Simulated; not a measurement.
# CN+: geometry and frequencies at several levels

Aim: geometry and frequencies at several levels, for CN+, with the cost of each level. Charge +1.

Computed with an electronic-structure code (the levels named in each step, unless a step's input says otherwise).

**What was measured.**

The ground-state rotational constants B₀ are 56556.90031 ± 0.00057 MHz for ¹²C¹⁴N⁺ and 54826.28843 ± 0.00049 MHz for ¹²C¹⁵N⁺, both quoted from earlier rotational work on trapped ions [1]. The same work gives a ¹⁴N quadrupole coupling eQq of +4.9660 ± 0.0032 MHz [1].

Infrared action spectroscopy in an ion trap near 4 K puts the v = 1–0 band origin at 2000.7587 ± 0.0001 cm⁻¹ for ¹²C¹⁴N⁺ and 1970.321 ± 0.001 cm⁻¹ for ¹²C¹⁵N⁺, the latter from lines R(1) to R(3) only [1]. With the ground-state constants held fixed, the fits give B₁ = 55982.7 ± 1.2 and 54272.5 ± 2.7 MHz, respectively [1].

An isotope-invariant fit to new and literature data yields Y₁₀ = 2033.095 ± 0.032 cm⁻¹ [1]. This is close to the harmonic frequency of ¹²C¹⁴N⁺ and is the value to set beside a harmonic calculation; anharmonicity lowers the observed fundamental by about 32 cm⁻¹. Likewise, zero-point motion makes B₀ about 0.5% smaller than the equilibrium constant.

The equilibrium bond length derived from that fit is 1.1730494 ± 0.0000008 Å [1]. The length itself is sound, but its error looks optimistic: the rotational parameter behind it moved between the earlier fit and this one [1] by far more than its stated uncertainties, equivalent to roughly 0.00004 Å.

Sources

[1] "High-resolution infrared action spectroscopy of the fundamental vibrational band of CN+" (2021, arXiv:2103.00962)

The values used for the comparison:

From “High-resolution infrared action spectroscopy of the fundamental vibrational band of CN+”, 2021, arxiv:2103.00962, for the gas of CN+: rotational constant 56556.9 ± 0.00057 MHz.

From “(Noble Gas) n ‐NC+ Molecular Ions in Noble Gas Matrices: Matrix Infrared Spectra and Electronic Structure Calculations”, 2021, pmc:9299772, for the gas of CN+: vibrational band 2000.76 cm⁻¹.

The results are compared with them further down.

**1. The starting structure**

Bond lengths: C1–N2 1.102 Å.

As a file:

```xyz
2

C     0.0000    0.0000    0.0000
N     0.0000    0.0000    1.1020
```

**2. A rough first relaxation, PBE-D4/def2-SVP**

This run stands in another session on the same molecule. It ended at:

```xyz
2

C     0.0000    0.0000   -0.0435
N     0.0000    0.0000    1.1455
```

**3. Relaxation, PBE0-D4/def2-TZVPP**

This run stands in another session on the same molecule. It ended at:

```xyz
2

C     0.0000    0.0000   -0.0340
N     0.0000    0.0000    1.1360
```

**4. Frequencies, PBE0-D4/def2-TZVPP**

input.yaml reads:

```yaml
crystal:
  periodic: [false, false, false]
  atoms:
    - { symbol: C, position_ang: [0.0, 0.0, -0.03404082] }
    - { symbol: "N", position_ang: [0.0, 0.0, 1.13604082] }
total_charge: 1
basis:
  gaussian: { orbitals: def2-TZVPP }
hamiltonian:
  xc: pbe0
  dispersion: d4
phonons: {}
```

Run with:

```bash
$ dft run input.yaml --threads 1 --pin off --max-ram 2560MiB --backend cpu --events-out ev --progress --plain --runs-dir out
```

Output, cut to the lines that bear on the results:

```text
Warning: RAYON_NUM_THREADS=1 ignored (pool sized by the plan → 1); use --threads N
[...]
Functional definition: PBE0
[...]
335 factors; their error is unknown
[...]
mean field -2505.48674070 eV, -92.0749394410 hartree, gradient 7.4e-5 eV, S^2 0.000000; 1 other end points of the search recorded, 0 dependent functions left out
[...]
reference -2505.48675627 eV, -92.0749400130 hartree; 6, 6 occupied and 56, 56 virtual orbitals, 335 factors
[...]
335 factors; their error is unknown
mean field -2505.48674070 eV, -92.0749394410 hartree, gradient 1.1e-6 eV, S^2 0.000000; 0 other end points of the search recorded, 0 dependent functions left out
[...]
reference -2505.48675627 eV, -92.0749400129 hartree; 6, 6 occupied and 56, 56 virtual orbitals, 335 factors
[...]
335 factors; their error is unknown
[...]
mean field -2505.48674070 eV, -92.0749394410 hartree, gradient 1.1e-6 eV, S^2 0.000000; 0 other end points of the search recorded, 0 dependent functions left out
[...]
reference -2505.48675627 eV, -92.0749400129 hartree; 6, 6 occupied and 56, 56 virtual orbitals, 335 factors
[...]
335 factors; their error is unknown
mean field -2505.48674070 eV, -92.0749394410 hartree, gradient 1.1e-6 eV, S^2 0.000000; 0 other end points of the search recorded, 0 dependent functions left out
[...]
reference -2505.48675627 eV, -92.0749400129 hartree; 6, 6 occupied and 56, 56 virtual orbitals, 335 factors
[...]
335 factors; their error is unknown
[...]
reference -2505.48675627 eV, -92.0749400129 hartree; 6, 6 occupied and 56, 56 virtual orbitals, 335 factors
[...]
335 factors; their error is unknown
mean field -2505.48674070 eV, -92.0749394410 hartree, gradient 1.1e-6 eV, S^2 0.000000; 0 other end points of the search recorded, 0 dependent functions left out
[...]
reference -2505.48675627 eV, -92.0749400129 hartree; 6, 6 occupied and 56, 56 virtual orbitals, 335 factors
[...]
335 factors; their error is unknown
[...]
mean field -2505.48674070 eV, -92.0749394410 hartree, gradient 1.1e-6 eV, S^2 0.000000; 0 other end points of the search recorded, 0 dependent functions left out
[...]
reference -2505.48675627 eV, -92.0749400129 hartree; 6, 6 occupied and 56, 56 virtual orbitals, 335 factors
[...]
335 factors; their error is unknown
mean field -2505.48641121 eV, -92.0749273324 hartree, gradient 1.1e-6 eV, S^2 0.000000; 0 other end points of the search recorded, 0 dependent functions left out
[...]
reference -2505.48642678 eV, -92.0749279046 hartree; 6, 6 occupied and 56, 56 virtual orbitals, 335 factors
[...]
335 factors; their error is unknown
mean field -2505.48640708 eV, -92.0749271804 hartree, gradient 1.1e-6 eV, S^2 0.000000; 0 other end points of the search recorded, 0 dependent functions left out
[...]
reference -2505.48642264 eV, -92.0749277522 hartree; 6, 6 occupied and 56, 56 virtual orbitals, 335 factors
Total energy: -2505.49343356 eV, -92.0751853987 hartree
Atom 0 at     0.000000     0.000000    -0.034041 Å, force     0.000000     0.000000     0.000022 eV/Å
Atom 1 at     0.000000     0.000000     1.136041 Å, force    -0.000000    -0.000000    -0.000022 eV/Å
Dipole moment:    -0.000000     0.000000    -0.424149 e Å
Vibrations: 2112.34 cm⁻¹, zero-point energy 0.130949 eV
```

Run time: 18 s. Hardware: 1 thread of AMD EPYC (Zen 3), shared host; peak memory 0.1 GiB.

Harmonic frequencies (cm⁻¹; negative: imaginary): 2112.

**5. Relaxation, PBE-D4/def2-TZVPP**

input.yaml, as its differences from that of step 4:

```diff
@@ -9,4 +9,6 @@
 hamiltonian:
-  xc: pbe0
+  xc: pbe
   dispersion: d4
-phonons: {}
+relax:
+  f_tol: 0.002
+  max_steps: 150
```

Run with:

```bash
$ dft run input.yaml --threads 1 --pin off --max-ram 2560MiB --backend cpu --events-out ev --progress --plain --runs-dir out
```

Output, cut to the lines that bear on the results:

```text
Warning: RAYON_NUM_THREADS=1 ignored (pool sized by the plan → 1); use --threads N
[...]
Functional definition: PBE
[...]
335 factors; their error is unknown
[...]
mean field -2506.21776571 eV, -92.1018041144 hartree, gradient 1.1e-5 eV, S^2 0.000000; 3 other end points of the search recorded, 0 dependent functions left out
[...]
reference -2506.21778653 eV, -92.1018048795 hartree; 6, 6 occupied and 56, 56 virtual orbitals, 335 factors
relax step   1: F+E_penalty+E_count = -2506.22599838 eV  Δ(F+E_penalty+E_count) = +0.000e0 eV  max|allowed force component| = 1.168e0 eV/Å  Δτ_max = 0.0000 Å  (79 SCF iters, accepted)
[...]
relax step   3: F+E_penalty+E_count = -2506.23249694 eV  Δ(F+E_penalty+E_count) = -3.271e-5 eV  max|allowed force component| = 2.111e-3 eV/Å  Δτ_max = 0.0004 Å  (22 SCF iters, accepted)
[...]
relax step   4: F+E_penalty+E_count = -2506.23249696 eV  Δ(F+E_penalty+E_count) = -2.185e-8 eV  max|allowed force component| = 3.252e-4 eV/Å  Δτ_max = 0.0000 Å  (18 SCF iters, accepted)
335 factors; their error is unknown
[...]
mean field -2506.22426551 eV, -92.1020429776 hartree, gradient 1.3e-5 eV, S^2 0.000000; 4 other end points of the search recorded, 0 dependent functions left out
[...]
reference -2506.22428635 eV, -92.1020437435 hartree; 6, 6 occupied and 56, 56 virtual orbitals, 335 factors
Total energy: -2506.23251780 eV, -92.1023462438 hartree
Atom 0 at     0.000000     0.000000    -0.039677 Å, force     0.000000     0.000000     0.000325 eV/Å
Atom 1 at    -0.000000    -0.000000     1.141677 Å, force    -0.000000    -0.000000    -0.000325 eV/Å
Dipole moment:     0.000000     0.000000    -0.380049 e Å
```

Wall time 11 s (1 thread of AMD EPYC (Zen 3), shared host); peak memory 0.097 GiB.

Step by step:

| step | E - E(step 1) (eV) | largest force component (eV/Å) |
| --- | --- | --- |
| 1 | 0.0000 | 1.1683 |
| 2 | -0.0065 | 0.0809 |
| 3 | -0.0065 | 0.0021 |
| 4 | -0.0065 | 0.0003 |

Step 1 is the start.

Before: Bond lengths: C1–N2 1.170 Å.

After: Bond lengths: C1–N2 1.181 Å.

**6. Frequencies, PBE-D4/def2-TZVPP**

input.yaml reads:

```yaml
crystal:
  periodic: [false, false, false]
  atoms:
    - { symbol: C, position_ang: [0.0, 0.0, -0.03967729] }
    - { symbol: "N", position_ang: [0.0, 0.0, 1.14167729] }
total_charge: 1
basis:
  gaussian: { orbitals: def2-TZVPP }
hamiltonian:
  xc: pbe
  dispersion: d4
phonons: {}
```

Run with:

```bash
$ dft run input.yaml --threads 1 --pin off --max-ram 2560MiB --backend cpu --events-out ev --progress --plain --runs-dir out
```

Output, cut to the lines that bear on the results:

```text
Warning: RAYON_NUM_THREADS=1 ignored (pool sized by the plan → 1); use --threads N
[...]
[... 1 set-up line as earlier in the session ...]
[...]
335 factors; their error is unknown
[...]
mean field -2506.22426551 eV, -92.1020429776 hartree, gradient 2.3e-5 eV, S^2 0.000000; 3 other end points of the search recorded, 0 dependent functions left out
[...]
reference -2506.22428635 eV, -92.1020437435 hartree; 6, 6 occupied and 56, 56 virtual orbitals, 335 factors
[...]
335 factors; their error is unknown
mean field -2506.22426551 eV, -92.1020429776 hartree, gradient 1.0e-6 eV, S^2 0.000000; 0 other end points of the search recorded, 0 dependent functions left out
[...]
reference -2506.22428635 eV, -92.1020437434 hartree; 6, 6 occupied and 56, 56 virtual orbitals, 335 factors
[...]
335 factors; their error is unknown
[...]
reference -2506.22428635 eV, -92.1020437434 hartree; 6, 6 occupied and 56, 56 virtual orbitals, 335 factors
[...]
335 factors; their error is unknown
mean field -2506.22395517 eV, -92.1020315728 hartree, gradient 1.0e-6 eV, S^2 0.000000; 0 other end points of the search recorded, 0 dependent functions left out
[...]
reference -2506.22397601 eV, -92.1020323388 hartree; 6, 6 occupied and 56, 56 virtual orbitals, 335 factors
[...]
335 factors; their error is unknown
[...]
mean field -2506.22395267 eV, -92.1020314810 hartree, gradient 1.0e-6 eV, S^2 0.000000; 0 other end points of the search recorded, 0 dependent functions left out
[...]
reference -2506.22397350 eV, -92.1020322466 hartree; 6, 6 occupied and 56, 56 virtual orbitals, 335 factors
Total energy: -2506.23251780 eV, -92.1023462438 hartree
Atom 0 at     0.000000     0.000000    -0.039677 Å, force    -0.000000    -0.000000     0.000325 eV/Å
Atom 1 at     0.000000     0.000000     1.141677 Å, force     0.000000     0.000000    -0.000325 eV/Å
Dipole moment:    -0.000000    -0.000000    -0.380048 e Å
Vibrations: 2047.75 cm⁻¹, zero-point energy 0.126944 eV
```

It took 18 s on 1 thread of AMD EPYC (Zen 3), shared host; peak memory 0.097 GiB.

Harmonic frequencies (cm⁻¹; negative: imaginary): 2048.

**7. Relaxation, r2SCAN-D4/def2-TZVPP**

input.yaml reads:

```yaml
crystal:
  periodic: [false, false, false]
  atoms:
    - { symbol: C, position_ang: [0.0, 0.0, -0.03404082] }
    - { symbol: "N", position_ang: [0.0, 0.0, 1.13604082] }
total_charge: 1
basis:
  gaussian: { orbitals: def2-TZVPP }
hamiltonian:
  xc: r2scan
  dispersion: d4
relax:
  f_tol: 0.002
  max_steps: 150
```

Run with:

```bash
$ dft run input.yaml --threads 1 --pin off --max-ram 2560MiB --backend cpu --events-out ev --progress --plain --runs-dir out
```

Output, cut to the lines that bear on the results:

```text
Warning: RAYON_NUM_THREADS=1 ignored (pool sized by the plan → 1); use --threads N
[...]
Functional definition: r2SCAN
[...]
335 factors; their error is unknown
[...]
mean field -2507.29231806 eV, -92.1412931851 hartree, gradient 4.7e-5 eV, S^2 0.000000; 3 other end points of the search recorded, 0 dependent functions left out
[...]
reference -2507.29232403 eV, -92.1412934045 hartree; 6, 6 occupied and 56, 56 virtual orbitals, 335 factors
relax step   1: F+E_penalty+E_count = -2507.29411761 eV  Δ(F+E_penalty+E_count) = +0.000e0 eV  max|allowed force component| = 4.759e-1 eV/Å  Δτ_max = 0.0000 Å  (77 SCF iters, accepted)
[...]
relax step   2: F+E_penalty+E_count = -2507.29518373 eV  Δ(F+E_penalty+E_count) = -1.066e-3 eV  max|allowed force component| = 2.674e-2 eV/Å  Δτ_max = 0.0021 Å  (31 SCF iters, accepted)
[...]
relax step   3: F+E_penalty+E_count = -2507.29518717 eV  Δ(F+E_penalty+E_count) = -3.443e-6 eV  max|allowed force component| = 2.868e-4 eV/Å  Δτ_max = 0.0001 Å  (22 SCF iters, accepted)
335 factors; their error is unknown
[...]
mean field -2507.29338771 eV, -92.1413324938 hartree, gradient 9.6e-6 eV, S^2 0.000000; 4 other end points of the search recorded, 0 dependent functions left out
[...]
reference -2507.29339368 eV, -92.1413327133 hartree; 6, 6 occupied and 56, 56 virtual orbitals, 335 factors
Total energy: -2507.29519315 eV, -92.1413988425 hartree
Atom 0 at    -0.000000     0.000000    -0.036299 Å, force    -0.000000     0.000000    -0.000287 eV/Å
Atom 1 at     0.000000    -0.000000     1.138299 Å, force     0.000000    -0.000000     0.000287 eV/Å
Dipole moment:    -0.000000     0.000000    -0.400254 e Å
```

Run time: 15 s. Hardware: 1 thread of AMD EPYC (Zen 3), shared host; peak memory 0.11 GiB.

The steps of the relaxation:

```csv
step,energy from step 1 (eV),largest force component (eV/Å)
1,0.0000,0.4759
2,-0.0011,0.0267
3,-0.0011,0.0003
```

Step 1 is the start.

Before: Bond lengths: C1–N2 1.170 Å.

After: Bond lengths: C1–N2 1.175 Å.

**8. Frequencies, r2SCAN-D4/def2-TZVPP**

input.yaml reads:

```yaml
crystal:
  periodic: [false, false, false]
  atoms:
    - { symbol: C, position_ang: [0.0, 0.0, -0.03629873] }
    - { symbol: "N", position_ang: [0.0, 0.0, 1.13829873] }
total_charge: 1
basis:
  gaussian: { orbitals: def2-TZVPP }
hamiltonian:
  xc: r2scan
  dispersion: d4
phonons: {}
```

Run with:

```bash
$ dft run input.yaml --threads 1 --pin off --max-ram 2560MiB --backend cpu --events-out ev --progress --plain --runs-dir out
```

Output, cut to the lines that bear on the results:

```text
Warning: RAYON_NUM_THREADS=1 ignored (pool sized by the plan → 1); use --threads N
[...]
[... 1 set-up line as earlier in the session ...]
[...]
335 factors; their error is unknown
[...]
mean field -2507.29338771 eV, -92.1413324938 hartree, gradient 5.4e-5 eV, S^2 0.000000; 3 other end points of the search recorded, 0 dependent functions left out
[...]
reference -2507.29339368 eV, -92.1413327133 hartree; 6, 6 occupied and 56, 56 virtual orbitals, 335 factors
[...]
335 factors; their error is unknown
mean field -2507.29338771 eV, -92.1413324938 hartree, gradient 1.1e-6 eV, S^2 0.000000; 0 other end points of the search recorded, 0 dependent functions left out
[...]
reference -2507.29339368 eV, -92.1413327133 hartree; 6, 6 occupied and 56, 56 virtual orbitals, 335 factors
[...]
335 factors; their error is unknown
[...]
reference -2507.29339368 eV, -92.1413327133 hartree; 6, 6 occupied and 56, 56 virtual orbitals, 335 factors
[...]
335 factors; their error is unknown
mean field -2507.29306641 eV, -92.1413206862 hartree, gradient 1.1e-6 eV, S^2 0.000000; 0 other end points of the search recorded, 0 dependent functions left out
[...]
reference -2507.29307238 eV, -92.1413209058 hartree; 6, 6 occupied and 56, 56 virtual orbitals, 335 factors
[...]
335 factors; their error is unknown
[...]
mean field -2507.29306108 eV, -92.1413204905 hartree, gradient 1.1e-6 eV, S^2 0.000000; 0 other end points of the search recorded, 0 dependent functions left out
[...]
reference -2507.29306705 eV, -92.1413207099 hartree; 6, 6 occupied and 56, 56 virtual orbitals, 335 factors
Total energy: -2507.29519315 eV, -92.1413988425 hartree
Atom 0 at     0.000000     0.000000    -0.036299 Å, force     0.000000     0.000000    -0.000288 eV/Å
Atom 1 at     0.000000     0.000000     1.138299 Å, force    -0.000000    -0.000000     0.000288 eV/Å
Dipole moment:    -0.000000    -0.000000    -0.400253 e Å
Vibrations: 2088.00 cm⁻¹, zero-point energy 0.129440 eV
```

Wall time 27 s (1 thread of AMD EPYC (Zen 3), shared host); peak memory 0.1 GiB.

Harmonic frequencies (cm⁻¹; negative: imaginary): 2088.

**9. Relaxation, B3LYP-D4/def2-TZVPP**

input.yaml reads:

```yaml
crystal:
  periodic: [false, false, false]
  atoms:
    - { symbol: C, position_ang: [0.0, 0.0, -0.03404082] }
    - { symbol: "N", position_ang: [0.0, 0.0, 1.13604082] }
total_charge: 1
basis:
  gaussian: { orbitals: def2-TZVPP }
hamiltonian:
  xc: { name: B3LYP }
  dispersion: d4
relax:
  f_tol: 0.002
  max_steps: 150
```

Run with:

```bash
$ dft run input.yaml --threads 1 --pin off --max-ram 2560MiB --backend cpu --events-out ev --progress --plain --runs-dir out
```

Output, cut to the lines that bear on the results:

```text
Warning: RAYON_NUM_THREADS=1 ignored (pool sized by the plan → 1); use --threads N
[...]
Functional definition: B3LYP
[...]
335 factors; their error is unknown
[...]
mean field -2508.66697739 eV, -92.1918109837 hartree, gradient 6.8e-6 eV, S^2 0.000000; 1 other end points of the search recorded, 0 dependent functions left out
[...]
reference -2508.66711668 eV, -92.1918161023 hartree; 6, 6 occupied and 56, 56 virtual orbitals, 335 factors
relax step   1: F+E_penalty+E_count = -2508.68042166 eV  Δ(F+E_penalty+E_count) = +0.000e0 eV  max|allowed force component| = 2.289e-1 eV/Å  Δτ_max = 0.0000 Å  (42 SCF iters, accepted)
[...]
relax step   2: F+E_penalty+E_count = -2508.68067247 eV  Δ(F+E_penalty+E_count) = -2.508e-4 eV  max|allowed force component| = 1.641e-2 eV/Å  Δτ_max = 0.0010 Å  (32 SCF iters, accepted)
[...]
relax step   3: F+E_penalty+E_count = -2508.68067378 eV  Δ(F+E_penalty+E_count) = -1.308e-6 eV  max|allowed force component| = 8.871e-5 eV/Å  Δτ_max = 0.0001 Å  (20 SCF iters, accepted)
335 factors; their error is unknown
mean field -2508.66722989 eV, -92.1918202626 hartree, gradient 3.9e-5 eV, S^2 0.000000; 2 other end points of the search recorded, 0 dependent functions left out
[...]
reference -2508.66736922 eV, -92.1918253831 hartree; 6, 6 occupied and 56, 56 virtual orbitals, 335 factors
Total energy: -2508.68081312 eV, -92.1923194372 hartree
Atom 0 at    -0.000000     0.000000    -0.035145 Å, force    -0.000000     0.000000    -0.000089 eV/Å
Atom 1 at     0.000000    -0.000000     1.137145 Å, force     0.000000    -0.000000     0.000089 eV/Å
Dipole moment:     0.000000    -0.000000    -0.417052 e Å
```

Run time: 8.8 s. Hardware: 1 thread of AMD EPYC (Zen 3), shared host; peak memory 0.1 GiB.

Step by step:

| step | energy from step 1 (eV) | largest force component (eV/Å) |
| --- | --- | --- |
| 1 | 0.0000 | 0.2289 |
| 2 | -0.0003 | 0.0164 |
| 3 | -0.0003 | 0.0001 |

Step 1 is the start.

Before: Bond lengths: C1–N2 1.170 Å.

After: Bond lengths: C1–N2 1.172 Å.

**10. Frequencies, B3LYP-D4/def2-TZVPP**

input.yaml reads:

```yaml
crystal:
  periodic: [false, false, false]
  atoms:
    - { symbol: C, position_ang: [0.0, 0.0, -0.03514476] }
    - { symbol: "N", position_ang: [0.0, 0.0, 1.13714476] }
total_charge: 1
basis:
  gaussian: { orbitals: def2-TZVPP }
hamiltonian:
  xc: { name: B3LYP }
  dispersion: d4
phonons: {}
```

Run with:

```bash
$ dft run input.yaml --threads 1 --pin off --max-ram 2560MiB --backend cpu --events-out ev --progress --plain --runs-dir out
```

Output, cut to the lines that bear on the results:

```text
Warning: RAYON_NUM_THREADS=1 ignored (pool sized by the plan → 1); use --threads N
[...]
[... 1 set-up line as earlier in the session ...]
[...]
335 factors; their error is unknown
[...]
mean field -2508.66722989 eV, -92.1918202626 hartree, gradient 6.0e-5 eV, S^2 0.000000; 1 other end points of the search recorded, 0 dependent functions left out
[...]
reference -2508.66736922 eV, -92.1918253831 hartree; 6, 6 occupied and 56, 56 virtual orbitals, 335 factors
[...]
335 factors; their error is unknown
mean field -2508.66722989 eV, -92.1918202626 hartree, gradient 2.7e-6 eV, S^2 0.000000; 0 other end points of the search recorded, 0 dependent functions left out
[...]
reference -2508.66736922 eV, -92.1918253831 hartree; 6, 6 occupied and 56, 56 virtual orbitals, 335 factors
[...]
335 factors; their error is unknown
[...]
reference -2508.66736922 eV, -92.1918253831 hartree; 6, 6 occupied and 56, 56 virtual orbitals, 335 factors
[...]
335 factors; their error is unknown
mean field -2508.66691109 eV, -92.1918085471 hartree, gradient 2.7e-6 eV, S^2 0.000000; 0 other end points of the search recorded, 0 dependent functions left out
[...]
reference -2508.66705049 eV, -92.1918136698 hartree; 6, 6 occupied and 56, 56 virtual orbitals, 335 factors
[...]
335 factors; their error is unknown
mean field -2508.66690602 eV, -92.1918083608 hartree, gradient 2.7e-6 eV, S^2 0.000000; 0 other end points of the search recorded, 0 dependent functions left out
[...]
reference -2508.66704530 eV, -92.1918134792 hartree; 6, 6 occupied and 56, 56 virtual orbitals, 335 factors
Total energy: -2508.68081312 eV, -92.1923194372 hartree
Atom 0 at     0.000000     0.000000    -0.035145 Å, force     0.000000     0.000000    -0.000094 eV/Å
Atom 1 at     0.000000     0.000000     1.137145 Å, force    -0.000000    -0.000000     0.000094 eV/Å
Dipole moment:    -0.000000    -0.000000    -0.417050 e Å
Vibrations: 2079.50 cm⁻¹, zero-point energy 0.128913 eV
```

Run time: 17 s. Hardware: 1 thread of AMD EPYC (Zen 3), shared host; peak memory 0.099 GiB.

Harmonic frequencies (cm⁻¹; negative: imaginary): 2080.

[end of part 1 of 2]
